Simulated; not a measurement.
# PHS (triplet): correlated methods under varied settings

Aim: run PHS (triplet) at one geometry under a spread of methods and options, and see what each costs and gives.

Computed with an electronic-structure code, Gaussian basis. Level: the settings change from run to run.

12 further runs of the same task are left out: 1 for a mislabelled method, 5 that didn't finish, 6 set aside as unsound or not needed.

### 1 What is computed

The geometry is a PBE0/def2-TZVP stationary point (not a proven minimum) of the parent state, kept for this charge and spin.

3 atoms, charge 0, spin multiplicity 3.

Atoms are counted from 1 here; the program's logs count them from 0.

Bond lengths: P1–S2 1.958 Å, S2–H3 1.372 Å. Angles: P1–S2–H3 106.9°.

As a file:

```xyz
3

P     0.0000    0.0376    1.0171
S     0.0000   -0.0745   -0.9381
H     0.0000    1.2136   -1.4118
```

### 2 HF/cc-pVDZ

File in.yaml:

```yaml
crystal:
  periodic: [false, false, false]
  atoms:
    - {symbol: P, position_ang: [0.000000, 0.037619, 1.017124]}
    - {symbol: S, position_ang: [0.000000, -0.074487, -0.938131]}
    - {symbol: H, position_ang: [0.000000, 1.213601, -1.411786]}
basis:
  gaussian: {orbitals: cc-pVDZ}
magnetization: {spin_polarized: false, initial_magnetization: 2}
hamiltonian: {xc: hf}
output: {forces: true, orbitals: {seedname: orbitals}}
```

Started as:

```console
dft run in.yaml --threads 1 --pin off --events-out ev --progress --plain --max-ram 2393MiB
```

Standard output:

```text
Functional definition: HF
  name "HF"
  cite "Fock, Z. Phys. 61, 126 (1930) doi:10.1007/BF01340294"
  parent pbe
  exchange = exact_x
  correlation = 0
430 factors; integrals over basis functions are off by at most 1.2e-3 eV
mean field evaluation 1: about -20103.5891 eV, gradient 9.5e0 eV
mean field evaluation 2: about -20103.6148 eV, gradient 9.6e0 eV
mean field evaluation 4: about -20104.3560 eV, gradient 1.2e0 eV
mean field evaluation 8: about -20104.3743 eV, gradient 3.1e-4 eV
mean field -20104.37431808 eV, -738.8221289551 hartree, gradient 4.6e-5 eV, S^2 2.000000; 0 other end points of the search recorded, 0 dependent functions left out
the calculation of the forces begins
reference -20104.37431808 eV, -738.8221289551 hartree; 17, 15 occupied and 24, 26 virtual orbitals, 430 factors
Total energy: -20104.37431808 eV, -738.8221289551 hartree
Atom 0 at     0.000000     0.037619     1.017124 Å, force    -0.000000     0.482782     3.690286 eV/Å
Atom 1 at     0.000000    -0.074487    -0.938131 Å, force    -0.000000     0.105823    -4.318391 eV/Å
Atom 2 at     0.000000     1.213601    -1.411786 Å, force    -0.000000    -0.588605     0.628105 eV/Å
Dipole moment:     0.000000     0.238774    -0.084116 e Å
```

Run time: 0.42 s. Hardware: 1 thread of Arm Neoverse V1, shared host.

### 3 MP2 on ROHF/cc-pVDZ

in.yaml: that of step 2 with these lines changed.

```diff
@@ -7,5 +7,6 @@
 basis:
-  gaussian: {orbitals: cc-pVDZ}
+  gaussian: {orbitals: cc-pVDZ, fitting: {mean_field: def2-universal-jkfit}}
 magnetization: {spin_polarized: false, initial_magnetization: 2}
-hamiltonian: {xc: hf}
-output: {forces: true, orbitals: {seedname: orbitals}}
+correlation: {method: mp2, electrons: all}
+scf: {lower_state_search: off}
+output: {forces: true}
```

Launched as before.

Standard output (excerpt; [...] marks lines left out):

```text
Functional definition: HF
  name "HF"
  cite "Fock, Z. Phys. 61, 126 (1930) doi:10.1007/BF01340294"
  parent pbe
[...]
274 factors; integrals over basis functions are off by at most 3.6e-1 eV
[...]
mean field -20104.37294639 eV, -738.8220785464 hartree, gradient 1.8e-6 eV, S^2 2.000000; 0 other end points of the search recorded, 0 dependent functions left out
reference -20104.37294639 eV, -738.8220785464 hartree; 17, 15 occupied and 24, 26 virtual orbitals, 274 factors
second order -6.23457131 eV of doubles, -0.09866275 eV of singles
[...]
Total energy: -20110.70618045 eV, -739.0548206052 hartree
Atom 0 at     0.000000     0.037619     1.017124 Å, force     0.000000     0.422049     3.287287 eV/Å
Atom 1 at     0.000000    -0.074487    -0.938131 Å, force    -0.000000    -0.078763    -3.768067 eV/Å
Atom 2 at     0.000000     1.213601    -1.411786 Å, force     0.000000    -0.343286     0.480781 eV/Å
Dipole moment:     0.000000     0.231611    -0.135870 e Å
Checks for a lower state left out: starts, cluster_reference, orbital_swaps, neighbouring_geometries, increment
```

It took 0.36 s on 1 thread of Arm Neoverse V1, shared host.

### 4 HF/6-31G

File in.yaml:

```yaml
crystal:
  periodic: [false, false, false]
  atoms:
    - {symbol: P, position_ang: [0.000000, 0.037619, 1.017124]}
    - {symbol: S, position_ang: [0.000000, -0.074487, -0.938131]}
    - {symbol: H, position_ang: [0.000000, 1.213601, -1.411786]}
basis:
  gaussian: {orbitals: 6-31G, point_charges: [{charge: 1.00, position_ang: [2.838, -0.472, -0.304]}]}
magnetization: {spin_polarized: true, initial_magnetization: 2}
hamiltonian: {xc: hf}
output: {forces: true, orbitals: {seedname: orbitals}}
```

Same command.

Standard output (excerpt; [...] marks lines left out):

```text
Functional definition: HF
  name "HF"
  cite "Fock, Z. Phys. 61, 126 (1930) doi:10.1007/BF01340294"
  parent pbe
[...]
316 factors; integrals over basis functions are off by at most 3.0e-4 eV
[...]
mean field -20101.71194219 eV, -738.7242884459 hartree, gradient 1.0e-5 eV, S^2 2.011537; 0 other end points of the search recorded, 0 dependent functions left out
[...]
reference -20101.71194219 eV, -738.7242884459 hartree; 17, 15 occupied and 11, 13 virtual orbitals, 316 factors
Total energy: -20101.71194219 eV, -738.7242884459 hartree
Atom 0 at     0.000000     0.037619     1.017124 Å, force    -0.206657     0.390340     6.727463 eV/Å
Atom 1 at     0.000000    -0.074487    -0.938131 Å, force     0.804041     0.073840    -6.609108 eV/Å
Atom 2 at     0.000000     1.213601    -1.411786 Å, force    -0.224509    -0.406346     0.069869 eV/Å
Dipole moment:    -0.269491     0.437235     0.059239 e Å
```

Wall time 0.3 s (1 thread of Arm Neoverse V1, shared host).

From the report: ⟨S²⟩ of the determinant 2.012 (pure triplet: 2.00).

### 5 NEVPT2(6,5)/cc-pVDZ

File in.yaml:

```yaml
crystal:
  periodic: [false, false, false]
  atoms:
    - {symbol: P, position_ang: [0.000000, 0.037619, 1.017124]}
    - {symbol: S, position_ang: [0.000000, -0.074487, -0.938131]}
    - {symbol: H, position_ang: [0.000000, 1.213601, -1.411786]}
basis:
  gaussian: {orbitals: cc-pVDZ}
magnetization: {spin_polarized: false, initial_magnetization: 2}
correlation: {method: sc_nevpt2, electrons: outside_noble_gas, active_space: {window: {electrons: 6, orbitals: 5}, states: [{multiplicity: 3, weights: [0.5, 0.5, 1, 1]}]}}
accuracy: high
```

The command is unchanged.

Standard output (excerpt; [...] marks lines left out):

```text
Functional definition: HF
  name "HF"
  cite "Fock, Z. Phys. 61, 126 (1930) doi:10.1007/BF01340294"
  parent pbe
[...]
842 factors; integrals over basis functions are off by at most 3.5e-9 eV
[...]
mean field -20104.37441585 eV, -738.8221325481 hartree, gradient 4.5e-8 eV, S^2 2.000000; 0 other end points of the search recorded, 0 dependent functions left out
reference -20104.37441585 eV, -738.8221325481 hartree; 17, 15 occupied and 24, 26 virtual orbitals, 842 factors
state -20104.48982685 eV, -738.8263738240 hartree
state -20100.36053521 eV, -738.6746251551 hartree
state -20100.30320735 eV, -738.6725183954 hartree
state -20099.80873109 eV, -738.6543467279 hartree
state -20104.48982685 eV, -738.8263738240 hartree; corrected -20110.43289671 eV, -739.0447776132 hartree
state -20100.36053521 eV, -738.6746251551 hartree; corrected -20106.31804304 eV, -738.8935595300 hartree
state -20100.30320735 eV, -738.6725183954 hartree; corrected -20106.44189362 eV, -738.8981109547 hartree
state -20099.80873109 eV, -738.6543467279 hartree; corrected -20105.92651265 eV, -738.8791710535 hartree
Total energy: -20106.91462538 eV, -738.9154835266 hartree
```

Run time: 1.9 s. Hardware: 1 thread of Arm Neoverse V1, shared host.

From the report: 48 determinants; active occupations (of the averaged states) 1.79, 1.64, 1.49, 0.75, 0.34.

### 6 BCCD(T)/def2-SVP

File in.yaml:

```yaml
crystal:
  periodic: [false, false, false]
  atoms:
    - {symbol: P, position_ang: [0.000000, 0.037619, 1.017124]}
    - {symbol: S, position_ang: [0.000000, -0.074487, -0.938131]}
    - {symbol: H, position_ang: [0.000000, 1.213601, -1.411786]}
basis:
  gaussian: {orbitals: def2-SVP}
magnetization: {spin_polarized: true, initial_magnetization: 2}
hamiltonian: {xc: {name: PBE0}}
correlation: {method: bccd_t, electrons: all}
```

The command is unchanged.

Standard output (excerpt; [...] marks lines left out):

```text
Functional definition: PBE0
  name "PBE0"
  cite "Adamo & Barone, J. Chem. Phys. 110, 6158 (1999) doi:10.1063/1.478522"
  cite "Perdew, Burke & Ernzerhof, Phys. Rev. Lett. 77, 3865 (1996) doi:10.1103/PhysRevLett.77.3865"
  parent pbe
[...]
371 factors; integrals over basis functions are off by at most 1.5e-3 eV
[...]
mean field -20125.27151681 eV, -739.5900868436 hartree, gradient 2.4e-6 eV, S^2 2.007504; 0 other end points of the search recorded, 0 dependent functions left out
reference -20097.76163850 eV, -738.5791174626 hartree; 17, 15 occupied and 24, 26 virtual orbitals, 371 factors
second order -6.45777910 eV of doubles, -0.22933482 eV of singles
cycle   1  -7.04054709 eV  change   -3.6e-1 eV  update   6.2e-2
[...]
cycle   9  -7.26392652 eV  change    1.3e-6 eV  update   2.2e-5
perturbative correction -0.21716609 eV, -0.0079807067 hartree
Total energy: -20105.24273111 eV, -738.8540425454 hartree
```

It took 3.6 s on 1 thread of Arm Neoverse V1, shared host.

From the report: ⟨S²⟩ of the determinant 2.008 (pure triplet: 2.00); correlation -7.4811 eV; largest double amplitude 0.05.

### 7 CCSDT on ROHF/def2-SVP

in.yaml: that of step 6 with these lines changed.

```diff
@@ -8,4 +8,4 @@
   gaussian: {orbitals: def2-SVP}
-magnetization: {spin_polarized: true, initial_magnetization: 2}
-hamiltonian: {xc: {name: PBE0}}
-correlation: {method: bccd_t, electrons: all}
+magnetization: {spin_polarized: false, initial_magnetization: 2}
+correlation: {method: ccsdt, electrons: outside_noble_gas}
+scf: {lower_state_search: full}
```

The command is unchanged.

Standard output (excerpt; [...] marks lines left out):

```text
Functional definition: HF
  name "HF"
  cite "Fock, Z. Phys. 61, 126 (1930) doi:10.1007/BF01340294"
  parent pbe
[...]
644 factors; integrals over basis functions are off by at most 1.5e-7 eV
[...]
mean field -20097.89126528 eV, -738.5838811590 hartree, gradient 2.3e-6 eV, S^2 2.000000; 5 other end points of the search recorded, 0 dependent functions left out
10 core orbitals not correlated: weight in the atoms' cores, before any rotation towards them, 1.000 or more for the frozen orbitals, at most 0.000 for the correlated occupied ones
reference -20097.89126528 eV, -738.5838811590 hartree; 7, 5 occupied and 24, 26 virtual orbitals, 644 factors
second order -5.75540082 eV of doubles, -0.09647666 eV of singles
cycle   1  -6.45450453 eV  change   -6.0e-1 eV  update   7.7e-2
[...]
cycle  16  -6.92273850 eV  change    4.4e-7 eV  update   5.3e-7
Total energy: -20104.81400378 eV, -738.8382871064 hartree
```

It took 5.5 s on 1 thread of Arm Neoverse V1, shared host.

From the report: correlation -6.9227 eV; T1 0.023; largest double amplitude 0.05.

### 8 All runs side by side

Where basis and cores are those of an earlier UCCSDT(Q)/cc-pVDZ run (-20111.4207 eV), and the state is the same kind, the miss against it is given.

```
                                       level         correlated  functions  energy (eV)  from UCCSDT(Q) (meV)    time
                                  HF/cc-pVDZ                            41  -20104.3743                7046.4  0.42 s
                         MP2 on ROHF/cc-pVDZ                all         41  -20110.7062                        0.36 s
            HF/6-31G (beside a point charge)                            28  -20101.7119                         0.3 s
NEVPT2(6,5)/cc-pVDZ (mean of several states)  outside noble gas         41  -20106.9146                         1.9 s
         BCCD(T)/def2-SVP (on PBE0 orbitals)                all         41  -20105.2427                         3.6 s
                      CCSDT on ROHF/def2-SVP  outside noble gas         41  -20104.8140                         5.5 s
```

### 9 Summary of results

```
quantity                                    value
    runs                                        6
quickest  HF/6-31G (beside a point charge), 0.3 s
 slowest            CCSDT on ROHF/def2-SVP, 5.5 s
```

In words: Total energies in different bases, with other cores or another treatment of relativity can't be set against each other. CCSDT on ROHF/def2-SVP took 18 times as long as HF/6-31G (beside a point charge); the jobs differ in more than the method. Hartree-Fock, CASSCF and CASCI lack dynamic correlation by design.
